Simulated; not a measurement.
# Si3N4: computed property card

Si₃N₄:
```
CELL_PARAMETERS angstrom
      7.77114     0.00000     0.00000
     -3.88557     6.73000     0.00000
      0.00000     0.00000     5.63343
ATOMIC_POSITIONS crystal
  Si 0.08251 0.57077 0.19617
  Si 0.42923 0.51174 0.19617
  Si 0.48826 0.91749 0.19617
  Si 0.57077 0.08251 0.69617
  Si 0.51174 0.42923 0.69617
  Si 0.91749 0.48826 0.69617
  Si 0.91408 0.16752 0.98879
  Si 0.83248 0.74656 0.98879
  Si 0.25344 0.08592 0.98879
  Si 0.16752 0.91408 0.48879
  Si 0.74656 0.83248 0.48879
  Si 0.08592 0.25344 0.48879
  N  0.34424 0.38951 0.46890
  N  0.61049 0.95474 0.46890
  N  0.04526 0.65576 0.46890
  N  0.38951 0.34424 0.96890
  N  0.95474 0.61049 0.96890
  N  0.65576 0.04526 0.96890
  N  0.00000 0.00000 0.98959
  N  0.00000 0.00000 0.48959
  N  0.99604 0.31512 0.73510
  N  0.68488 0.68092 0.73510
  N  0.31908 0.00396 0.73510
  N  0.31512 0.99604 0.23510
  N  0.68092 0.68488 0.23510
  N  0.00396 0.31908 0.23510
  N  0.66667 0.33333 0.63970
  N  0.33333 0.66667 0.13970
```

Space group P31c (No. 159); conventional cell a = 7.7711 Å, b = 7.7711 Å, c = 5.6334 Å, α = 90.00°, β = 90.00°, γ = 120.00°.

Method: PBEsol in a plane-wave PAW code. Structure relaxed to zero pressure with the same functional. Other levels are named where they apply.

Cell and energy:

```
Property                                                       Value
-----------------------------------------------------  -------------
Volume per atom                                             10.52 Å³
Density                                                   3.16 g/cm³
Formation energy from the elements (no fitted shifts)  -1.21 eV/atom
```

Electronic structure:

```
Property                                                                       Value
------------------------------------------------  ----------------------------------
Band gap                                                          4.55 eV (indirect)
Valence-band maximum                                                            at K
Conduction-band minimum                                                         at Γ
Smallest direct gap on the standard path                                     4.61 eV
Electron effective mass, band 1 of 2 at the edge      1.1 along x, 0.80 along z (mₑ)
Electron effective mass, band 2 of 2 at the edge     0.46 along x, 0.80 along z (mₑ)
Hole effective mass                               0.47, 27, 27 mₑ (principal values)
HSE06 gap on the PBEsol cell                                                 6.10 eV
```

Mechanics:

```
Property                                                                                                                Value
-----------------------------------------------------------  ----------------------------------------------------------------
Bulk modulus (Birch–Murnaghan fit)                                                                                    226 GPa
Pressure derivative B′                                                                                                    3.2
Elastic constants (relaxed ions, GPa)                        C11 = 404, C12 = 145, C13 = 127, C14 = 0.0, C33 = 441, C44 = 123
Mechanical stability                                                                   stable (all eigenvalues of C positive)
Hill bulk and shear moduli                                                                                    228 and 130 GPa
Young's modulus                                                                                                       328 GPa
Poisson's ratio                                                                                                          0.26
Debye temperature from the elastic constants                                                                            969 K
Piezoelectric stress constants (proper, relaxed ions, C/m²)      e11 = -0.07, e12 = e26 = 0.07, e15 = e24 = -0.05, e33 = 0.17
```

Dielectric response:

```
Quantity                                                                         Value
--------------------------------------------------------  ----------------------------
Electronic dielectric constant ε∞ (DFPT)                     4.35 (xx = yy), 4.29 (zz)
Static dielectric constant ε0 (ions relaxed, cell fixed)     8.36 (xx = yy), 8.09 (zz)
Born charges (a third of the trace)                       Si +3.36, N -2.54 to -2.47 e
Largest static χ(2) component                                                 1.3 pm/V
```

Phonons:

```
Item                                                                      Result
--------------------------------------------------  ----------------------------
Highest zone-centre frequency (without LO–TO term)                     30.38 THz
Zone-centre stability                                     no imaginary mode at Γ
Dynamical stability on the path                     stable (no imaginary branch)
Zero-point energy                                                 112.6 meV/atom
Vibrational entropy at 300 K                              9.3 J/(K·mol of atoms)
```

Measured values beside these (the calculation is for a static lattice, so differences also hold thermal and zero-point effects unless the basis says static lattice):

```tsv
quantity	measured	PBEsol	basis and source
gap (eV)	5.00	4.55; HSE06 6.10	temperature not stated; as given in Prashant Singh, Manoj K Harbola, Duane D Johnson, Journal of Physics Condensed Matter (2017), arXiv:1704.06245
```

The workflow started from a Materials Project entry (that database holds measured and hypothetical structures alike); the Crystallography Open Database files this formula in space group No. 159, but the cells were not matched. It is not the phase usual at ambient conditions (space group No. 176). Symmetry was held in the PBEsol relaxation. Signs of piezoelectric constants follow the polarity of the cell as given. The references are the lowest solids computed at this level, not always the standard phases (solids in place of the gases).

Potentials: the earlier of the program's two PAW sets. The files were generated under PBE; for other functionals the program regenerates the frozen cores, and for LDA and PBEsol the local potential too.
